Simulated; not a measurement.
Results of r²SCAN0 (plane waves, PAW) for rock-salt ScN.

Numerical settings: plane-wave cutoff 520 eV, 10×10×10 k mesh, Fermi–Dirac smearing 0.01 eV, scalar-relativistic PAW data made under PBE.

Computed points:

```
V (Å³/atom)  E − E_lowest (meV/atom)
-----------  -----------------------
10.719                         20.71
11.001                          4.48
11.188                          0.00
11.566                          4.37
11.848                         17.99
```

Question: What bulk modulus B0 and pressure derivative B′ does a third-order Birch–Murnaghan fit give?

Answer: V0 = 11.279 Å³/atom, B0 = 225 GPa, B′ = 4.1 (fit to the energies at full precision).

Measured, for comparison: equilibrium volume per atom 11.40 Å³/atom (room temperature, no zero-point or thermal correction; as tabulated in Ekuma et al. (2012), arXiv:1206.4277). Computed (rounded) less measured: equilibrium volume per atom -1.1 %. A static lattice is as a rule a little smaller and stiffer than an uncorrected measurement, which narrows the difference in the equilibrium volume per atom and would widen misses of the other sign.

The computed numbers hold no vibrational or temperature effects.

It cost roughly 8 core-minutes of CPU time.
